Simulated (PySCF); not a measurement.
# SiH⁺: changing the method, part 3 of 4

PySCF 2.14.0; each run moves one setting of the base script, with the edits that it forces. The steps go on from the part before.

## (6) B3lyp5 (UKS)

Edit 4 changes functional: none (Hartree–Fock) → b3lyp5; SCF type: UHF → UKS; step after the SCF: ccsd(t) → analyze.

The input, input.py:

```python
from pyscf import gto, dft

mol = gto.M(
    atom='Si 0 0 0; H 0 0 1.535',
    basis='cc-pvtz-dk',
    charge=1,
    spin=0,
    verbose=4,
)
mf = dft.UKS(mol, xc='b3lyp5')
mf = mf.sfx2c1e()
mf = mf.density_fit(auxbasis='def2-universal-jkfit')
mf.kernel()
mf.analyze()
print('orbital energies (hartree):', [e[max(0, n-3):n+3].round(4) for e, n in zip(mf.mo_energy, mol.nelec)])
```

Command:

```sh
$ python input.py
```

The program printed:

```text
PySCF version 2.14.0

[INPUT] verbose = 4
[INPUT] num. atoms = 2
[INPUT] num. electrons = 14
[INPUT] charge = 1
[INPUT] spin (= nelec alpha-beta = 2S) = 0
[INPUT] symmetry False subgroup None
[INPUT] Mole.unit = angstrom
[INPUT] Symbol           X                Y                Z      unit          X                Y                Z       unit  Magmom
[INPUT]  1 Si     0.000000000000   0.000000000000   0.000000000000 AA    0.000000000000   0.000000000000   0.000000000000 Bohr   0.0
[INPUT]  2 H      0.000000000000   0.000000000000   1.535000000000 AA    0.000000000000   0.000000000000   2.900729601207 Bohr   0.0

nuclear repulsion = 4.82637195627362
number of shells = 15
number of NR pGTOs = 75
number of NR cGTOs = 48
basis = cc-pvtz-dk
ecp = {}

******** <class 'pyscf.df.df_jk.DFsfX2C1eUKS'> ********
method = DFsfX2C1eUKS
initial guess = minao
damping factor = 0
level_shift factor = 0
DIIS = <class 'pyscf.scf.diis.CDIIS'>
diis_start_cycle = 1
diis_space = 8
diis_damp = 0
SCF conv_tol = 1e-09
SCF conv_tol_grad = None
SCF max_cycles = 50
direct_scf = False
number electrons alpha = 7  beta = 7
XC library pyscf.dft.libxc version 7.0.0
    S. Lehtola, C. Steigemann, M. J.T. Oliveira, and M. A.L. Marques.,  SoftwareX 7, 1–5 (2018)
XC functionals = b3lyp5
    P. A. M. Dirac.,  Math. Proc. Cambridge Philos. Soc. 26, 376 (1930)
    F. Bloch.,  Z. Phys. 57, 545 (1929)
    A. D. Becke.,  Phys. Rev. A 38, 3098 (1988)
    C. Lee, W. Yang, and R. G. Parr.,  Phys. Rev. B 37, 785 (1988)
    B. Miehlich, A. Savin, H. Stoll, and H. Preuss.,  Chem. Phys. Lett. 157, 200 (1989)
    S. H. Vosko, L. Wilk, and M. Nusair.,  Can. J. Phys. 58, 1200 (1980)
radial grids:
    Treutler-Ahlrichs [JCP 102, 346 (1995); DOI:10.1063/1.469408] (M4) radial grids

becke partition: Becke, JCP 88, 2547 (1988); DOI:10.1063/1.454033
pruning grids: <function nwchem_prune>
grids dens level: 3
symmetrized grids: False
atomic radii adjust function: <function treutler_atomic_radii_adjust>
small_rho_cutoff = 0

******** <class 'pyscf.x2c.sfx2c1e.SpinFreeX2CHelper'> ********
approx = 1e
xuncontract = 1
Set gradient conv threshold to 3.16228e-05
tot grids = 28992
******** <class 'pyscf.df.df.DF'> ********
auxbasis = def2-universal-jkfit
init E= -290.438331401556
[... the frontier-level lines of each cycle are left out ...]
cycle= 1 E= -290.252272044581  delta_E= 0.186  |g|= 0.176  |ddm|= 0.667
cycle= 2 E= -290.273035439358  delta_E= -0.0208  |g|= 0.105  |ddm|= 0.448
cycle= 3 E= -290.278607506159  delta_E= -0.00557  |g|= 0.00736  |ddm|= 0.104
cycle= 4 E= -290.278642564298  delta_E= -3.51e-05  |g|= 0.00114  |ddm|= 0.00904
cycle= 5 E= -290.278643648167  delta_E= -1.08e-06  |g|= 0.000328  |ddm|= 0.00159
cycle= 6 E= -290.278643759604  delta_E= -1.11e-07  |g|= 2.07e-05  |ddm|= 0.000535
cycle= 7 E= -290.278643760006  delta_E= -4.01e-10  |g|= 1.98e-06  |ddm|= 2.36e-05
Extra cycle  E= -290.278643760011  delta_E= -5.34e-12  |g|= 7.21e-07  |ddm|= 3.53e-06
converged SCF energy = -290.278643760011  <S^2> = 8.8675733e-12  2S+1 = 1
**** SCF Summaries ****
Total Energy =                        -290.278643760010993
Nuclear Repulsion Energy =               4.826371956273617
One-electron Energy =                 -406.743948713423094
Two-electron Energy =                  111.638932997138539
Two-electron Coulomb Energy =          132.602875778740042
DFT Exchange-Correlation Energy =      -20.963942781601506
**** MO energy ****
                             alpha | beta                alpha | beta
MO #1   energy= -66.6784068651074  | -66.678406835253   occ= 1 | 1
MO #2   energy= -5.67959832743052  | -5.67959829791345  occ= 1 | 1
MO #3   energy= -4.01591918971536  | -4.01591917548916  occ= 1 | 1
MO #4   energy= -4.01591918970665  | -4.01591917548045  occ= 1 | 1
MO #5   energy= -4.00402126860013  | -4.00402115767908  occ= 1 | 1
MO #6   energy= -0.773241614821275 | -0.773241616721678 occ= 1 | 1
MO #7   energy= -0.555831164049924 | -0.5558313413915   occ= 1 | 1
MO #8   energy= -0.392327552621845 | -0.392327555461784 occ= 0 | 0
MO #9   energy= -0.392327552604737 | -0.392327555444677 occ= 0 | 0
MO #10  energy= -0.197810192603909 | -0.197810345683584 occ= 0 | 0
MO #11  energy= -0.0721600543553524 | -0.0721599985283712 occ= 0 | 0
MO #12  energy= -0.0527280747115994 | -0.0527278772200692 occ= 0 | 0
MO #13  energy= -0.0527280747037729 | -0.0527278772122434 occ= 0 | 0
MO #14  energy= -0.0404587184545893 | -0.040458763273451 occ= 0 | 0
MO #15  energy= -0.0404586708842308 | -0.0404587156928065 occ= 0 | 0
MO #16  energy= -0.00250517624607838 | -0.00250508824098894 occ= 0 | 0
MO #17  energy= 0.0188374076041819 | 0.0188374018868877 occ= 0 | 0
MO #18  energy= 0.0188374076105167 | 0.0188374018932265 occ= 0 | 0
MO #19  energy= 0.117675028877371  | 0.117675020494389  occ= 0 | 0
MO #20  energy= 0.229580117053823  | 0.229579814384362  occ= 0 | 0
MO #21  energy= 0.502421296714482  | 0.502421055545589  occ= 0 | 0
MO #22  energy= 0.502421296735296  | 0.502421055566417  occ= 0 | 0
MO #23  energy= 0.662089970754826  | 0.662089896525641  occ= 0 | 0
MO #24  energy= 0.662089978454626  | 0.662089904235574  occ= 0 | 0
MO #25  energy= 0.664502224711172  | 0.664502472728732  occ= 0 | 0
MO #26  energy= 0.664502224717632  | 0.664502472735189  occ= 0 | 0
MO #27  energy= 0.675703321201503  | 0.675703351169342  occ= 0 | 0
MO #28  energy= 0.714359796989347  | 0.714359694412316  occ= 0 | 0
MO #29  energy= 0.714359797029076  | 0.714359694452044  occ= 0 | 0
MO #30  energy= 0.715841170875834  | 0.715841397413174  occ= 0 | 0
MO #31  energy= 0.71584127147904   | 0.715841498017949  occ= 0 | 0
MO #32  energy= 0.920890142609374  | 0.920890301710857  occ= 0 | 0
MO #33  energy= 0.997146538823875  | 0.997146535603446  occ= 0 | 0
MO #34  energy= 0.997146538843835  | 0.997146535623403  occ= 0 | 0
MO #35  energy= 1.15384695600343   | 1.15384680677351   occ= 0 | 0
MO #36  energy= 1.68880381677185   | 1.68880387762398   occ= 0 | 0
MO #37  energy= 1.77252544380549   | 1.77252543931943   occ= 0 | 0
MO #38  energy= 1.7725254438096    | 1.77252543932356   occ= 0 | 0
MO #39  energy= 2.04165633023287   | 2.0416556286277    occ= 0 | 0
MO #40  energy= 2.62194812881728   | 2.62194782071055   occ= 0 | 0
MO #41  energy= 3.00578544810231   | 3.00578471250426   occ= 0 | 0
MO #42  energy= 3.00578591726817   | 3.00578518165586   occ= 0 | 0
MO #43  energy= 3.20768458399552   | 3.20768397930599   occ= 0 | 0
MO #44  energy= 3.20768458400355   | 3.20768397931402   occ= 0 | 0
MO #45  energy= 3.57371032106041   | 3.57370956093856   occ= 0 | 0
MO #46  energy= 3.64413199546994   | 3.64413089948102   occ= 0 | 0
MO #47  energy= 3.64413199547229   | 3.64413089948337   occ= 0 | 0
MO #48  energy= 4.30823181385788   | 4.30823101317845   occ= 0 | 0

To work with the spin densities directly, `use mulliken_meta_spin()` only printing them here.

 ** Mulliken spin pop alpha/beta on meta-lowdin orthogonal AOs **
 ** Mulliken Spin Density (per AO)  **
spin_pop of  0 Si 1s       -0.00000
spin_pop of  0 Si 2s        0.00000
spin_pop of  0 Si 3s       -0.00000
spin_pop of  0 Si 4s        0.00000
spin_pop of  0 Si 5s        0.00000
spin_pop of  0 Si 2px       0.00000
spin_pop of  0 Si 2py       0.00000
spin_pop of  0 Si 2pz       0.00000
spin_pop of  0 Si 3px      -0.00000
spin_pop of  0 Si 3py      -0.00000
spin_pop of  0 Si 3pz       0.00000
spin_pop of  0 Si 4px      -0.00000
spin_pop of  0 Si 4py      -0.00000
spin_pop of  0 Si 4pz       0.00000
spin_pop of  0 Si 5px      -0.00000
spin_pop of  0 Si 5py      -0.00000
spin_pop of  0 Si 5pz      -0.00000
spin_pop of  0 Si 3dxy      0.00000
spin_pop of  0 Si 3dyz      0.00000
spin_pop of  0 Si 3dz^2    -0.00000
spin_pop of  0 Si 3dxz      0.00000
spin_pop of  0 Si 3dx2-y2   -0.00000
spin_pop of  0 Si 4dxy      0.00000
spin_pop of  0 Si 4dyz      0.00000
spin_pop of  0 Si 4dz^2    -0.00000
spin_pop of  0 Si 4dxz      0.00000
spin_pop of  0 Si 4dx2-y2   -0.00000
spin_pop of  0 Si 4f-3      0.00000
spin_pop of  0 Si 4f-2      0.00000
spin_pop of  0 Si 4f-1     -0.00000
spin_pop of  0 Si 4f+0     -0.00000
spin_pop of  0 Si 4f+1     -0.00000
spin_pop of  0 Si 4f+2     -0.00000
spin_pop of  0 Si 4f+3      0.00000
spin_pop of  1 H 1s       -0.00000
spin_pop of  1 H 2s        0.00000
spin_pop of  1 H 3s       -0.00000
spin_pop of  1 H 2px      -0.00000
spin_pop of  1 H 2py      -0.00000
spin_pop of  1 H 2pz       0.00000
spin_pop of  1 H 3px      -0.00000
spin_pop of  1 H 3py      -0.00000
spin_pop of  1 H 3pz      -0.00000
spin_pop of  1 H 3dxy      0.00000
spin_pop of  1 H 3dyz      0.00000
spin_pop of  1 H 3dz^2     0.00000
spin_pop of  1 H 3dxz      0.00000
spin_pop of  1 H 3dx2-y2   -0.00000
 ** Mulliken Spin Density (per atom)  **
spin density of  0 Si =      0.00000
spin density of  1 H =     -0.00000
 ** Mulliken pop alpha/beta on meta-lowdin orthogonal AOs **
 ** Mulliken pop       alpha | beta **
pop of  0 Si 1s        1.00000 | 1.00000
pop of  0 Si 2s        0.99987 | 0.99987
pop of  0 Si 3s        0.93036 | 0.93036
pop of  0 Si 4s        0.00469 | 0.00469
pop of  0 Si 5s        0.00022 | 0.00022
pop of  0 Si 2px       0.99994 | 0.99994
pop of  0 Si 2py       0.99994 | 0.99994
pop of  0 Si 2pz       0.99998 | 0.99998
pop of  0 Si 3px       0.00003 | 0.00003
pop of  0 Si 3py       0.00003 | 0.00003
pop of  0 Si 3pz       0.53927 | 0.53927
pop of  0 Si 4px       0.00002 | 0.00002
pop of  0 Si 4py       0.00002 | 0.00002
pop of  0 Si 4pz       0.00904 | 0.00904
pop of  0 Si 5px       0.00000 | 0.00000
pop of  0 Si 5py       0.00000 | 0.00000
pop of  0 Si 5pz       0.00023 | 0.00023
pop of  0 Si 3dxy      0.00000 | 0.00000
pop of  0 Si 3dyz      0.00000 | 0.00000
pop of  0 Si 3dz^2     0.00742 | 0.00742
pop of  0 Si 3dxz      0.00000 | 0.00000
pop of  0 Si 3dx2-y2    0.00000 | 0.00000
pop of  0 Si 4dxy      0.00000 | 0.00000
pop of  0 Si 4dyz      0.00000 | 0.00000
pop of  0 Si 4dz^2     0.00033 | 0.00033
pop of  0 Si 4dxz      0.00000 | 0.00000
pop of  0 Si 4dx2-y2    0.00000 | 0.00000
pop of  0 Si 4f-3      0.00000 | 0.00000
pop of  0 Si 4f-2      0.00000 | 0.00000
pop of  0 Si 4f-1      0.00000 | 0.00000
pop of  0 Si 4f+0      0.00026 | 0.00026
pop of  0 Si 4f+1      0.00000 | 0.00000
pop of  0 Si 4f+2      0.00000 | 0.00000
pop of  0 Si 4f+3      0.00000 | 0.00000
pop of  1 H 1s        0.49895 | 0.49895
pop of  1 H 2s        0.00437 | 0.00437
pop of  1 H 3s        0.00044 | 0.00044
pop of  1 H 2px       0.00000 | 0.00000
pop of  1 H 2py       0.00000 | 0.00000
pop of  1 H 2pz       0.00417 | 0.00417
pop of  1 H 3px       0.00000 | 0.00000
pop of  1 H 3py       0.00000 | 0.00000
pop of  1 H 3pz       0.00000 | 0.00000
pop of  1 H 3dxy      0.00000 | 0.00000
pop of  1 H 3dyz      0.00000 | 0.00000
pop of  1 H 3dz^2     0.00039 | 0.00039
pop of  1 H 3dxz      0.00000 | 0.00000
pop of  1 H 3dx2-y2    0.00000 | 0.00000
In total             7.00000 | 7.00000
 ** Mulliken atomic charges   ( Nelec_alpha | Nelec_beta ) **
charge of  0Si =      1.01665  (     6.49168      6.49168 )
charge of  1H =     -0.01665  (     0.50832      0.50832 )
Dipole moment(X, Y, Z, Debye):  0.00000,  0.00000,  0.62939
orbital energies (hartree): [array([-4.004 , -0.7732, -0.5558, -0.3923, -0.3923, -0.1978]), array([-4.004 , -0.7732, -0.5558, -0.3923, -0.3923, -0.1978])]
```

Wall time 1.9 s (1 thread, shared host).

Outcome: E(SCF) = -290.278644 Eh, 7 cycles.

(Part 3 of 4 ends here.)
